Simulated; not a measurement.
# AlO (quartet): inputs that go wrong at distance Al1–O2 = 2.877 Å

3 inputs are run for AlO (quartet) as typed; the log has to tell whether the result can be used and what must change.

Computed with an electronic-structure code, Gaussian basis. Level: the settings change from run to run.

32 further runs of the same task are left out: 10 for a known fault of the program, 16 that didn't finish, 6 set aside as unsound or not needed.

### Step 1. The geometry

The geometry derives from a PBE0/def2-TZVP stationary point (not a proven minimum). One bond is set to the value named and the two fragments are kept rigid.

2 atoms, charge 0, spin multiplicity 4.

Atoms are counted from 1 here; the program's logs count them from 0.

No contacts short enough for the rule that draws bonds.

### Step 2. Input 1

File in.yaml:

```yaml
crystal:
  periodic: [false, false, false]
  atoms:
    - {symbol: Al, position_ang: [0.000000, 0.000000, 0.000000]}
    - {symbol: O, position_ang: [0.000000, 0.000000, 2.877000]}
basis:
  gaussian: {orbitals: STO-3G}
correlation: {method: fic_mrcisd_q, electrons: all, active_space: {window: {electrons: 5, orbitals: 5}}}
magnetization: {spin_polarized: true, initial_magnetization: 3}
```

Launch:

```bash
> dft run in.yaml --threads 1 --pin off --events-out ev --progress --plain --max-ram 2393MiB
```

Log:

```text
Error: invalid value for `correlation.active_space`: it starts from restricted Hartree–Fock orbitals; set hamiltonian.xc: hf without magnetization.spin_polarized
```

It took 0.03 s on 1 thread of Arm Neoverse V2, shared host.

Diagnosis: The run was refused. An active space is asked on unrestricted orbitals. To mend it, drop spin_polarized: true.

### Step 3. Input 2

File in.yaml:

```yaml
crystal:
  periodic: [false, false, false]
  atoms:
    - {symbol: Al, position_ang: [0.000000, 0.000000, 0.000000]}
    - {symbol: O, position_ang: [0.000000, 0.000000, 1.522508]}
basis:
  gaussian: {orbitals: STO-3G}
magnetization: {spin_polarized: false, initial_magnetization: 3}
hamiltonian: {pseudopotentials: {relativity: none}}
correlation: {method: fic_nevpt4_sd, electrons: outside_noble_gas, active_space: {window: {electrons: 9, orbitals: 7}}}
accuracy: high
```

The command is unchanged.

Log, cut to the lines that bear on the results:

```text
Functional definition: HF
  name "HF"
  cite "Fock, Z. Phys. 61, 126 (1930) doi:10.1007/BF01340294"
  parent pbe
[...]
225 factors; integrals over basis functions are off by at most 1.7e-8 eV
[...]
mean field -8506.83885773 eV, -312.6205618791 hartree, gradient 6.1e-8 eV, S^2 3.750000; 9 other end points of the search recorded, 0 dependent functions left out
reference -8506.83885773 eV, -312.6205618791 hartree; 12, 9 occupied and 2, 5 virtual orbitals, 225 factors
state -8507.39730437 eV, -312.6410844145 hartree
state -8507.39730437 eV, -312.6410844145 hartree; corrected -8508.04875857 eV, -312.6650249147 hartree
Total energy: -8508.04875857 eV, -312.6650249147 hartree
```

Run time: 0.51 s. Hardware: 1 thread of Arm Neoverse V2, shared host.

Diagnosis: The run converged, which proves nothing about the input. The coordinates are scaled by the bohr-ångström factor. The shortest distance is 1.52 Å, against 2.88 Å in the geometry of step 1. Its energy belongs to another geometry. Fix: restore the coordinates in ångström.

### Step 4. Input 3

File in.yaml:

```yaml
crystal:
  periodic: [false, false, false]
  atoms:
    - {symbol: Al, position_ang: [0.000000, 0.000000, 0.000000]}
    - {symbol: O, position_ang: [0.000000, 0.000000, 2.877000]}
basis:
  gaussian: {orbitals: cc-pVDZ}
magnetization: {spin_polarized: false, initial_magnetization: 3}
correlation: {active_space: {window: {electrons: 5, orbitals: 5}, places: [1, 2]}}
accuracy: high
```

Launched as before.

Log:

```text
Error: invalid value for `correlation.active_space`: name one of window, places and ras
```

Wall time 0.03 s (1 thread of Arm Neoverse V2, shared host).

**Diagnosis.** The run was refused. The active space is defined twice. Fix: keep one definition.

### Step 5. Summary

| input | level | ended | cause | time |
| --- | --- | --- | --- | --- |
| 1 | MRCISD+Q(5,5)/STO-3G | refused | an active space is asked on unrestricted orbitals | 0.03 s |
| 2 | NEVPT4(SD)(9,7)/STO-3G | converged | the coordinates are scaled by the bohr-ångström factor | 0.51 s |
| 3 | CASSCF(5,5)/cc-pVDZ | refused | the active space is defined twice | 0.03 s |

2 refused, 1 converged. The input that converges on a wrong geometry or spin is the dangerous one: no error points at it, so geometry and ⟨S²⟩ have to be checked.
